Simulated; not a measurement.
# BF+ (doublet): wave-function methods side by side, cc-pVTZ

How much of the correlation energy of BF+ (doublet) does each wave-function method recover here?

The runs use an electronic-structure code, Gaussian basis; cc-pVTZ, core rule «outside noble gas», up to 2 orbitals frozen.

The runs, in order: UHF; CCSD(T) on ROHF; CCSD(T) on UHF; BCCD(T) on ROHF; CISD; CCSDT(Q) on ROHF; CCSDT(Q) on UHF; CASSCF and MRCISD+Q, 9 electrons in 8 orbitals; CASSCF and NEVPT4(SD), 9 electrons in 8 orbitals; CASSCF and NEVPT2, 9 electrons in 8 orbitals.

8 further runs of the same task are left out: 3 for a known fault of the program, 2 that didn't finish, 3 set aside as unsound or not needed.

**1. The system**

The geometry is a PBE0/def2-TZVP stationary point (not a proven minimum).

2 atoms, charge 1, spin multiplicity 2.

Atoms are counted from 1 here; the program's logs count them from 0.

Bond lengths: B1–F2 1.212 Å.

In the tables R marks a restricted open-shell determinant and U an unrestricted one; 'valence' is the active space of 9 electrons in 8 orbitals; energies count from the table's Hartree-Fock row.

**2. UHF**

in.yaml

```yaml
crystal:
  periodic: [false, false, false]
  atoms:
    - {symbol: B, position_ang: [0.000000, 0.000000, 0.000000]}
    - {symbol: F, position_ang: [0.000000, 0.000000, 1.212300]}
basis:
  gaussian: {orbitals: cc-pVTZ}
total_charge: 1
magnetization: {spin_polarized: true, initial_magnetization: 1}
hamiltonian: {xc: hf}
output: {orbitals: {seedname: orbitals}}
```

On the command line:

```console
$ dft run in.yaml --threads 1 --pin off --events-out ev --progress --plain --max-ram 2393MiB
```

The log of the run:

```text
Functional definition: HF
  name "HF"
  cite "Fock, Z. Phys. 61, 126 (1930) doi:10.1007/BF01340294"
  parent pbe
  exchange = exact_x
  correlation = 0
438 factors; their error is unknown
mean field evaluation 1: about -3360.9716 eV, gradient 5.0e1 eV
mean field evaluation 2: about -3364.5220 eV, gradient 3.9e1 eV
mean field evaluation 4: about -3368.5911 eV, gradient 9.3e-1 eV
mean field evaluation 8: about -3368.6035 eV, gradient 5.3e-2 eV
mean field evaluation 16: about -3361.0736 eV, gradient 1.3e0 eV
mean field -3368.64441206 eV, -123.7953987941 hartree, gradient 2.1e-5 eV, S^2 0.753452; 0 other end points of the search recorded, 0 dependent functions left out
reference -3368.64441206 eV, -123.7953987941 hartree; 7, 6 occupied and 53, 54 virtual orbitals, 438 factors
Total energy: -3368.64441206 eV, -123.7953987941 hartree
```

Wall time 0.18 s (1 thread of Arm Neoverse V2, shared host).

From the report: ⟨S²⟩ of the determinant 0.753 (pure doublet: 0.75).

**3. CCSD(T) on ROHF**

in.yaml

```yaml
crystal:
  periodic: [false, false, false]
  atoms:
    - {symbol: B, position_ang: [0.000000, 0.000000, 0.000000]}
    - {symbol: F, position_ang: [0.000000, 0.000000, 1.212300]}
basis:
  gaussian: {orbitals: cc-pVTZ}
total_charge: 1
magnetization: {spin_polarized: false, initial_magnetization: 1}
correlation: {method: ccsd_t, electrons: outside_noble_gas}
output: {forces: true}
```

Launched as before.

The log of the run, shortened:

```text
Functional definition: HF
  name "HF"
  cite "Fock, Z. Phys. 61, 126 (1930) doi:10.1007/BF01340294"
  parent pbe
[...]
372 factors; integrals over basis functions are off by at most 1.8e-3 eV
[...]
mean field -3368.62447278 eV, -123.7946660390 hartree, gradient 2.5e-6 eV, S^2 0.750000; 3 other end points of the search recorded, 0 dependent functions left out
[...]
2 core orbitals not correlated: weight in the atoms' cores, before any rotation towards them, 1.000 or more for the frozen orbitals, at most 0.000 for the correlated occupied ones
reference -3368.62447278 eV, -123.7946660390 hartree; 5, 4 occupied and 53, 54 virtual orbitals, 372 factors
second order -7.89288765 eV of doubles, -0.00987985 eV of singles
cycle   1  -7.69969341 eV  change    2.0e-1 eV  update   7.3e-2
[...]
cycle  11  -7.94480013 eV  change   -5.8e-6 eV  update   2.8e-6
perturbative correction -0.27245913 eV, -0.0100126882 hartree
[...]
Total energy: -3376.84173203 eV, -124.0966447467 hartree
Atom 0 at     0.000000     0.000000     0.000000 Å, force     0.000000     0.000000    -0.416448 eV/Å
Atom 1 at     0.000000     0.000000     1.212300 Å, force    -0.000000    -0.000000     0.416448 eV/Å
Dipole moment:     0.000000     0.000000    -0.709897 e Å
```

It took 6 s on 1 thread of Arm Neoverse V2, shared host.

From the report: correlation -8.2173 eV; T1 0.021; largest double amplitude 0.03.

**4. CCSD(T) on UHF**

in.yaml: that of step 3 with these lines changed.

```diff
@@ -8,3 +8,3 @@
 total_charge: 1
-magnetization: {spin_polarized: false, initial_magnetization: 1}
+magnetization: {spin_polarized: true, initial_magnetization: 1}
 correlation: {method: ccsd_t, electrons: outside_noble_gas}
```

Launched as before.

The log of the run, shortened:

```text
Functional definition: HF
  name "HF"
  cite "Fock, Z. Phys. 61, 126 (1930) doi:10.1007/BF01340294"
  parent pbe
[...]
372 factors; integrals over basis functions are off by at most 1.8e-3 eV
[...]
mean field -3368.64447250 eV, -123.7954010152 hartree, gradient 1.6e-6 eV, S^2 0.753452; 2 other end points of the search recorded, 0 dependent functions left out
2 core orbitals not correlated: weight in the atoms' cores, before any rotation towards them, 1.000 or more for the frozen orbitals, at most 0.000 for the correlated occupied ones
reference -3368.64447250 eV, -123.7954010152 hartree; 5, 4 occupied and 53, 54 virtual orbitals, 372 factors
second order -7.89469492 eV of doubles, -0.00000000 eV of singles
cycle   1  -7.68477783 eV  change    2.1e-1 eV  update   7.2e-2
[...]
cycle  11  -7.92473520 eV  change   -6.1e-6 eV  update   2.7e-6
perturbative correction -0.27295739 eV, -0.0100309989 hartree
[...]
Total energy: -3376.84216509 eV, -124.0966606613 hartree
Atom 0 at     0.000000     0.000000     0.000000 Å, force    -0.000000    -0.000000    -0.416584 eV/Å
Atom 1 at     0.000000     0.000000     1.212300 Å, force     0.000000    -0.000000     0.416584 eV/Å
Dipole moment:     0.000000     0.000000    -0.710016 e Å
```

Run time: 5.5 s. Hardware: 1 thread of Arm Neoverse V2, shared host.

From the report: ⟨S²⟩ of the determinant 0.753 (pure doublet: 0.75); correlation -8.1977 eV; T1 0.019; largest double amplitude 0.03.

**5. BCCD(T) on ROHF**

in.yaml

```yaml
crystal:
  periodic: [false, false, false]
  atoms:
    - {symbol: B, position_ang: [0.000000, 0.000000, 0.000000]}
    - {symbol: F, position_ang: [0.000000, 0.000000, 1.212300]}
basis:
  gaussian: {orbitals: cc-pVTZ}
total_charge: 1
magnetization: {spin_polarized: false, initial_magnetization: 1}
correlation: {method: bccd_t, electrons: outside_noble_gas}
```

The command is unchanged.

The log of the run, shortened:

```text
Functional definition: HF
  name "HF"
  cite "Fock, Z. Phys. 61, 126 (1930) doi:10.1007/BF01340294"
  parent pbe
[...]
372 factors; integrals over basis functions are off by at most 1.8e-3 eV
[...]
mean field -3368.62447278 eV, -123.7946660390 hartree, gradient 2.5e-6 eV, S^2 0.750000; 3 other end points of the search recorded, 0 dependent functions left out
[...]
2 core orbitals not correlated: weight in the atoms' cores, before any rotation towards them, 1.000 or more for the frozen orbitals, at most 0.000 for the correlated occupied ones
reference -3368.62447278 eV, -123.7946660390 hartree; 5, 4 occupied and 53, 54 virtual orbitals, 372 factors
second order -7.89288765 eV of doubles, -0.00987985 eV of singles
cycle   1  -7.69577223 eV  change    2.1e-1 eV  update   7.3e-2
[...]
cycle  10  -7.91417590 eV  change   -7.7e-7 eV  update   5.8e-6
perturbative correction -0.30580541 eV, -0.0112381414 hartree
Total energy: -3376.84445408 eV, -124.0967447802 hartree
```

Wall time 1.8 s (1 thread of Arm Neoverse V2, shared host).

From the report: correlation -8.2200 eV; largest double amplitude 0.03.

**6. CISD**

in.yaml: that of step 5 with these lines changed.

```diff
@@ -9,2 +9,2 @@
 magnetization: {spin_polarized: false, initial_magnetization: 1}
-correlation: {method: bccd_t, electrons: outside_noble_gas}
+correlation: {active_space: {ras: {orbitals: [4, 1, 53], electrons: 9, max_holes: 2, max_particles: 2}, fixed_orbitals: true}}
```

Launched as before.

The log of the run:

```text
Functional definition: HF
  name "HF"
  cite "Fock, Z. Phys. 61, 126 (1930) doi:10.1007/BF01340294"
  parent pbe
  exchange = exact_x
  correlation = 0
372 factors; integrals over basis functions are off by at most 1.8e-3 eV
mean field evaluation 1: about -3361.0661 eV, gradient 6.9e1 eV
mean field evaluation 2: about -3361.0657 eV, gradient 6.9e1 eV
mean field evaluation 4: about -3368.5736 eV, gradient 2.9e0 eV
mean field evaluation 8: about -3368.6245 eV, gradient 3.1e-5 eV
mean field evaluation 16: about -3360.9565 eV, gradient 2.3e-4 eV
mean field -3368.62447278 eV, -123.7946660390 hartree, gradient 2.5e-6 eV, S^2 0.750000; 3 other end points of the search recorded, 0 dependent functions left out
reference -3368.62447278 eV, -123.7946660390 hartree; 7, 6 occupied and 53, 54 virtual orbitals, 372 factors
state -3376.25910773 eV, -124.0752336983 hartree
Total energy: -3376.25910773 eV, -124.0752336983 hartree
```

Wall time 2.2 s (1 thread of Arm Neoverse V2, shared host).

From the report: 30,790 determinants.

**7. CCSDT(Q) on ROHF**

in.yaml: that of step 6 with these lines changed.

```diff
@@ -9,2 +9,2 @@
 magnetization: {spin_polarized: false, initial_magnetization: 1}
-correlation: {active_space: {ras: {orbitals: [4, 1, 53], electrons: 9, max_holes: 2, max_particles: 2}, fixed_orbitals: true}}
+correlation: {method: ccsdt_q, electrons: outside_noble_gas}
```

Same command.

The log of the run, shortened:

```text
Functional definition: HF
  name "HF"
  cite "Fock, Z. Phys. 61, 126 (1930) doi:10.1007/BF01340294"
  parent pbe
[...]
710 factors; integrals over basis functions are off by at most 1.9e-7 eV
[...]
mean field -3368.62450306 eV, -123.7946671517 hartree, gradient 4.0e-6 eV, S^2 0.750000; 3 other end points of the search recorded, 0 dependent functions left out
[...]
2 core orbitals not correlated: weight in the atoms' cores, before any rotation towards them, 1.000 or more for the frozen orbitals, at most 0.000 for the correlated occupied ones
reference -3368.62450306 eV, -123.7946671517 hartree; 5, 4 occupied and 53, 54 virtual orbitals, 710 factors
second order -7.89290223 eV of doubles, -0.00987995 eV of singles
cycle   1  -7.69969581 eV  change    2.0e-1 eV  update   8.3e-2
[...]
cycle  16  -8.22447892 eV  change   -2.8e-7 eV  update   3.9e-7
perturbative correction -0.00416382 eV, -0.0001530174 hartree
Total energy: -3376.85314579 eV, -124.0970641946 hartree
```

It took 67 s on 1 thread of Arm Neoverse V2, shared host; peak memory 0.76 GiB.

From the report: correlation -8.2286 eV; T1 0.021; largest double amplitude 0.04.

**8. CCSDT(Q) on UHF**

in.yaml: that of step 7 with these lines changed.

```diff
@@ -8,3 +8,3 @@
 total_charge: 1
-magnetization: {spin_polarized: false, initial_magnetization: 1}
+magnetization: {spin_polarized: true, initial_magnetization: 1}
 correlation: {method: ccsdt_q, electrons: outside_noble_gas}
```

Launched as before.

The log of the run, shortened:

```text
Functional definition: HF
  name "HF"
  cite "Fock, Z. Phys. 61, 126 (1930) doi:10.1007/BF01340294"
  parent pbe
[...]
710 factors; integrals over basis functions are off by at most 1.9e-7 eV
[...]
mean field -3368.64450299 eV, -123.7954021357 hartree, gradient 2.5e-6 eV, S^2 0.753452; 2 other end points of the search recorded, 0 dependent functions left out
2 core orbitals not correlated: weight in the atoms' cores, before any rotation towards them, 1.000 or more for the frozen orbitals, at most 0.000 for the correlated occupied ones
reference -3368.64450299 eV, -123.7954021357 hartree; 5, 4 occupied and 53, 54 virtual orbitals, 710 factors
second order -7.89470943 eV of doubles, -0.00000000 eV of singles
cycle   1  -7.68478031 eV  change    2.1e-1 eV  update   8.2e-2
[...]
cycle  15  -8.20470481 eV  change    1.0e-6 eV  update   7.4e-7
perturbative correction -0.00960786 eV, -0.0003530823 hartree
Total energy: -3376.85881566 eV, -124.0972725585 hartree
```

Run time: 56 s. Hardware: 1 thread of Arm Neoverse V2, shared host; peak memory 0.64 GiB.

From the report: ⟨S²⟩ of the determinant 0.753 (pure doublet: 0.75); correlation -8.2143 eV; T1 0.019; largest double amplitude 0.04.

**9. CASSCF and MRCISD+Q, 9 electrons in 8 orbitals**

in.yaml

```yaml
crystal:
  periodic: [false, false, false]
  atoms:
    - {symbol: B, position_ang: [0.000000, 0.000000, 0.000000]}
    - {symbol: F, position_ang: [0.000000, 0.000000, 1.212300]}
basis:
  gaussian: {orbitals: cc-pVTZ}
total_charge: 1
magnetization: {spin_polarized: false, initial_magnetization: 1}
correlation: {method: fic_mrcisd_q, electrons: outside_noble_gas, active_space: {window: {electrons: 9, orbitals: 8}, shells: [{species: B, l: s, shell: 2}, {species: B, l: p, shell: 2}, {species: F, l: s, shell: 2}, {species: F, l: p, shell: 2}]}}
```

Launched as before.

The log of the run, shortened:

```text
Functional definition: HF
  name "HF"
  cite "Fock, Z. Phys. 61, 126 (1930) doi:10.1007/BF01340294"
  parent pbe
[...]
710 factors; integrals over basis functions are off by at most 1.9e-7 eV
[...]
mean field -3368.62450306 eV, -123.7946671517 hartree, gradient 4.0e-6 eV, S^2 0.750000; 3 other end points of the search recorded, 0 dependent functions left out
reference -3368.62450306 eV, -123.7946671517 hartree; 7, 6 occupied and 53, 54 virtual orbitals, 710 factors
state -3371.61855860 eV, -123.9046966632 hartree
contracted CI cycle   1: correlation 0.00000000 eV, 0.0000000000 hartree, residual 3.46e1 eV
contracted CI cycle   2: correlation -4.86250379 eV, -0.1786937182 hartree, residual 5.93e0 eV
contracted CI cycle   3: correlation -5.02050481 eV, -0.1845001487 hartree, residual 1.42e0 eV
contracted CI cycle   4: correlation -5.03264365 eV, -0.1849462430 hartree, residual 4.44e-1 eV
contracted CI cycle   5: correlation -5.03383342 eV, -0.1849899662 hartree, residual 1.47e-1 eV
contracted CI cycle   6: correlation -5.03394099 eV, -0.1849939192 hartree, residual 5.02e-2 eV
contracted CI cycle   7: correlation -5.03395265 eV, -0.1849943476 hartree, residual 1.45e-2 eV
contracted CI cycle   8: correlation -5.03395372 eV, -0.1849943870 hartree, residual 3.93e-3 eV
contracted CI cycle   9: correlation -5.03395380 eV, -0.1849943902 hartree, residual 1.26e-3 eV
state -3371.61855860 eV, -123.9046966632 hartree; corrected -3376.81087071 eV, -124.0955106139 hartree
Total energy: -3376.81087071 eV, -124.0955106139 hartree
Checks for a lower state left out: starts, orbital_swaps
```

Run time: 4 s. Hardware: 1 thread of Arm Neoverse V2, shared host; peak memory 0.25 GiB.

From the report: 1,000 determinants; active occupations 2.00, 1.98, 1.98, 1.98, 1.00, 0.02, 0.02, 0.02.

**10. CASSCF and NEVPT4(SD), 9 electrons in 8 orbitals**

in.yaml

```yaml
crystal:
  periodic: [false, false, false]
  atoms:
    - {symbol: B, position_ang: [0.000000, 0.000000, 0.000000]}
    - {symbol: F, position_ang: [0.000000, 0.000000, 1.212300]}
basis:
  gaussian: {orbitals: cc-pVTZ}
total_charge: 1
magnetization: {spin_polarized: false, initial_magnetization: 1}
correlation: {method: fic_nevpt4_sd, electrons: outside_noble_gas, active_space: {window: {electrons: 9, orbitals: 8}, shells: [{species: B, l: s, shell: 2}, {species: B, l: p, shell: 2}, {species: F, l: s, shell: 2}, {species: F, l: p, shell: 2}]}}
```

The command is unchanged.

The log of the run:

```text
Functional definition: HF
  name "HF"
  cite "Fock, Z. Phys. 61, 126 (1930) doi:10.1007/BF01340294"
  parent pbe
  exchange = exact_x
  correlation = 0
710 factors; integrals over basis functions are off by at most 1.9e-7 eV
mean field evaluation 1: about -3361.0650 eV, gradient 6.9e1 eV
mean field evaluation 2: about -3361.0651 eV, gradient 6.9e1 eV
mean field evaluation 4: about -3368.5734 eV, gradient 2.9e0 eV
mean field evaluation 8: about -3368.6245 eV, gradient 9.0e-2 eV
mean field evaluation 16: about -3360.9565 eV, gradient 5.9e-6 eV
mean field -3368.62450306 eV, -123.7946671517 hartree, gradient 4.0e-6 eV, S^2 0.750000; 3 other end points of the search recorded, 0 dependent functions left out
reference -3368.62450306 eV, -123.7946671517 hartree; 7, 6 occupied and 53, 54 virtual orbitals, 710 factors
state -3371.61855860 eV, -123.9046966632 hartree
state -3371.61855860 eV, -123.9046966632 hartree; corrected -3376.75001350 eV, -124.0932741529 hartree
Total energy: -3376.75001350 eV, -124.0932741529 hartree
Checks for a lower state left out: starts, orbital_swaps
```

It took 3.3 s on 1 thread of Arm Neoverse V2, shared host; peak memory 0.25 GiB.

From the report: 1,000 determinants; active occupations 2.00, 1.98, 1.98, 1.98, 1.00, 0.02, 0.02, 0.02.

**11. CASSCF and NEVPT2, 9 electrons in 8 orbitals**

in.yaml

```yaml
crystal:
  periodic: [false, false, false]
  atoms:
    - {symbol: B, position_ang: [0.000000, 0.000000, 0.000000]}
    - {symbol: F, position_ang: [0.000000, 0.000000, 1.212300]}
basis:
  gaussian: {orbitals: cc-pVTZ}
total_charge: 1
magnetization: {spin_polarized: false, initial_magnetization: 1}
correlation: {method: sc_nevpt2, electrons: outside_noble_gas, active_space: {window: {electrons: 9, orbitals: 8}, shells: [{species: B, l: s, shell: 2}, {species: B, l: p, shell: 2}, {species: F, l: s, shell: 2}, {species: F, l: p, shell: 2}]}}
```

The command is unchanged.

The log of the run:

```text
Functional definition: HF
  name "HF"
  cite "Fock, Z. Phys. 61, 126 (1930) doi:10.1007/BF01340294"
  parent pbe
  exchange = exact_x
  correlation = 0
710 factors; integrals over basis functions are off by at most 1.9e-7 eV
mean field evaluation 1: about -3361.0650 eV, gradient 6.9e1 eV
mean field evaluation 2: about -3361.0651 eV, gradient 6.9e1 eV
mean field evaluation 4: about -3368.5734 eV, gradient 2.9e0 eV
mean field evaluation 8: about -3368.6245 eV, gradient 9.0e-2 eV
mean field evaluation 16: about -3360.9565 eV, gradient 5.9e-6 eV
mean field -3368.62450306 eV, -123.7946671517 hartree, gradient 4.0e-6 eV, S^2 0.750000; 3 other end points of the search recorded, 0 dependent functions left out
reference -3368.62450306 eV, -123.7946671517 hartree; 7, 6 occupied and 53, 54 virtual orbitals, 710 factors
state -3371.61855860 eV, -123.9046966632 hartree
state -3371.61855860 eV, -123.9046966632 hartree; corrected -3376.00123736 eV, -124.0657571371 hartree
Total energy: -3376.00123736 eV, -124.0657571371 hartree
Checks for a lower state left out: starts, orbital_swaps
```

It took 2.6 s on 1 thread of Arm Neoverse V2, shared host.

From the report: 1,000 determinants; active occupations 2.00, 1.98, 1.98, 1.98, 1.00, 0.02, 0.02, 0.02.

**12. How many determinants matter**

Natural occupations of the CASSCF valence state about the gap (report; correlated orbitals 1 to 8): 1.999, 1.982, 1.977, 1.977, 1.001, 0.023, 0.023, 0.018. The count of effectively unpaired electrons, Σ n²(2 − n)², is 1.01; a single determinant of this spin has 1.

**13. All levels against the top one**

The yardstick is UCCSDT(Q), where the cluster series has nearly closed. Rows without a time come out of other runs: HF, MP2 and CCSD of CCSD(T), CCSDT of CCSDT(Q), CASSCF and MRCISD of the multireference runs. The times of RCCSD(T), UCCSD(T) include forces.

Differences are taken before rounding.

```
            method  energy from the lowest RHF (kJ/mol)  from UCCSDT(Q) (kJ/mol)   time
               RHF                                  0.0                   +794.5       
               UHF                                 -1.9                   +792.6       
              RMP2                               -762.5                    +32.0       
              UMP2                               -763.7                    +30.8       
              CISD                               -736.6                    +57.9  2.2 s
             RCCSD                               -766.6                    +27.9       
             UCCSD                               -766.6                    +27.9       
          RCCSD(T)                               -792.8                     +1.6    6 s
          UCCSD(T)                               -792.9                     +1.6  5.5 s
           BCCD(T)                               -793.1                     +1.4  1.8 s
            RCCSDT                               -793.5                     +0.9       
            UCCSDT                               -793.6                     +0.9       
         RCCSDT(Q)                               -793.9                     +0.5   67 s
         UCCSDT(Q)                               -794.5                        0   56 s
    CASSCF valence                               -288.9                   +505.6       
    NEVPT2 valence                               -711.7                    +82.7  2.6 s
NEVPT4(SD) valence                               -784.0                    +10.5  3.3 s
    MRCISD valence                               -774.6                    +19.9       
  MRCISD+Q valence                               -789.9                     +4.6    4 s
```

Among the levels timed on like hardware and quicker than the yardstick, those that no quicker one beats, quickest first: BCCD(T) (1.8 s, +1.4 kJ/mol).

**14. Results**

| quantity | value |
| --- | --- |
| UCCSDT(Q) below the RHF energy | -8.2343 eV |
| RMP2 from UCCSDT(Q) | +32.0 kJ/mol |
| UMP2 from UCCSDT(Q) | +30.8 kJ/mol |
| RCCSD from UCCSDT(Q) | +27.9 kJ/mol |
| RCCSD(T) from UCCSDT(Q) | +1.6 kJ/mol |
| UCCSD(T) from UCCSDT(Q) | +1.6 kJ/mol |
| RCCSDT(Q) from UCCSDT(Q) | +0.5 kJ/mol |
| NEVPT2 valence from UCCSDT(Q) | +82.7 kJ/mol |
| NEVPT4(SD) valence from UCCSDT(Q) | +10.5 kJ/mol |
| MRCISD+Q valence from UCCSDT(Q) | +4.6 kJ/mol |
| levels within 1 kcal/mol (43 meV) | RCCSD(T), UCCSD(T), BCCD(T), RCCSDT, UCCSDT, RCCSDT(Q) |
| T1 diagnostic | 0.021 |
| effectively unpaired electrons | 1.01 |

RCCSD(T) lands +1.6 kJ/mol from the yardstick (0.2 % of the correlation energy). One determinant dominates. Of the multireference levels listed MRCISD+Q valence comes nearest in total energy (+4.6 kJ/mol), which doesn't show that its space is the better one. These misses are within one basis, not against nature; the frozen cores of restricted and unrestricted runs differ, which can shift their rows.

For cost: BCCD(T) gets within 1.4 kJ/mol in 1.8 s, where UCCSDT(Q) took 56 s.
